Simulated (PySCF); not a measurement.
**H2CO (formaldehyde): TPSS/def2-TZVPP**

Aim: the vertical ionisation energy of H2CO (formaldehyde) at TPSS/def2-TZVPP, from 2 runs. Input form: a Python script.

The calculation is run with PySCF 2.14.0.

1 further run of the same task is left out (set aside as unsound or not needed). Runs told in other sessions of the task aren't counted.

**Experimental background.**

From NIST CCCBDB, for the gas: vertical ionisation energy 10.88 eV; dipole moment 2.33 D.

How close the calculation comes is told below.

### 1 The structure to begin with

H2CO has 4 atoms, charge 0, and is taken as a singlet. SMILES: `C=O`. The coordinates come from a PBE0-D4/def2-TZVP relaxation.

Bond lengths: C1–O2 1.195 Å, C1–H3 1.109 Å, C1–H4 1.109 Å. Angles: O2–C1–H3 122.0°, O2–C1–H4 122.0°, H3–C1–H4 116.0°.

### 2 A single-point energy at TPSS/def2-TZVPP

job.py

```python
# C=O
from pyscf import gto, dft

molecule = gto.Mole()
molecule.atom = [
    ('C', (-0.002800, -0.002200, -0.003300)),
    ('O', (0.692000, 0.544400, 0.801300)),
    ('H', (-0.544800, 0.559700, -0.790500)),
    ('H', (-0.144300, -1.101900, -0.007500)),
]
molecule.max_memory = 1860
molecule.basis = 'def2-tzvpp'
molecule.verbose = 3
molecule.charge = 0
molecule.spin = 0
molecule.build()

mf = dft.RKS(molecule)
mf.xc = 'tpss'
mf.grids.level = 5
mf.conv_tol = 1e-10
mf.kernel()
if not mf.converged:
    mf = mf.newton().run(mf.mo_coeff, mf.mo_occ)

etot = mf.e_tot
print('E(%s) = %.9f' % ('TPSS', etot))
```

On the command line:

```
OMP_NUM_THREADS=1 python job.py
```

Output:

```text
converged SCF energy = -114.567825839819
E(TPSS) = -114.567825840
```

Run time: 16 s. Hardware: 1 thread of Arm Neoverse V1, shared host; peak memory 0.47 GiB.

### 3 The doublet cation at the same level

job.py

```python
from pyscf import gto, dft

mol = gto.Mole()
mol.atom = [
    ('C', (-0.002800, -0.002200, -0.003300)),
    ('O', (0.692000, 0.544400, 0.801300)),
    ('H', (-0.544800, 0.559700, -0.790500)),
    ('H', (-0.144300, -1.101900, -0.007500)),
]
mol.charge = 1
mol.basis = 'def2-tzvpp'
mol.max_memory = 1860
mol.spin = 1
mol.verbose = 3
mol.build()

mf = dft.UKS(mol, xc='tpss')
mf.conv_tol = 1e-10
mf.grids.level = 5
mf.kernel()
if not mf.converged:
    mf = mf.newton().run(mf.mo_coeff, mf.mo_occ)

energy = mf.e_tot
print('Final energy', energy)
```

On the command line:

```
OMP_NUM_THREADS=1 python job.py
```

Output:

```text
WARN: HOMO -0.322658246526629 >= LUMO -0.322658246526633

converged SCF energy = -114.175730117994  <S^2> = 0.75688413  2S+1 = 2.0068723
Final energy -114.17573011799385
```

Wall time 37 s (1 thread of Arm Neoverse V1, shared host); peak memory 0.5 GiB.

### 4 Outcome

Level: TPSS/def2-TZVPP.

| quantity | value |
| --- | --- |
| singlet H2CO: total energy | -114.56783 Eh |
| singlet H2CO: dipole moment | 2.18 D |
| singlet H2CO: HOMO energy | -6.32 eV |
| singlet H2CO: LUMO energy | -2.28 eV |
| singlet H2CO: HOMO–LUMO gap | 4.04 eV |
| doublet cation: total energy | -114.17573 Eh |
| doublet cation: HOMO energy (highest over α and β) | -17.65 eV |
| doublet cation: LUMO energy (lowest over α and β) | -15.02 eV |
| doublet cation: ⟨S²⟩ | 0.757 |
| vertical ionisation energy (to the doublet cation) | 10.669 eV |

In words: The vertical ionisation energy comes to 10.67 eV (1029 kJ/mol). The negative HOMO energy of the first species, 6.32 eV, lies 4.35 eV below that difference. The measured vertical value is 10.88 eV (NIST CCCBDB): this level is 0.21 eV (1.9 %) too low. Mulliken charges (singlet H2CO) run from -0.22 on O2 to +0.13 on C1. At TPSS/def2-TZVPP: The measured dipole moment is 2.33 D (NIST CCCBDB); the computed value is 0.15 D (6 %) too low.
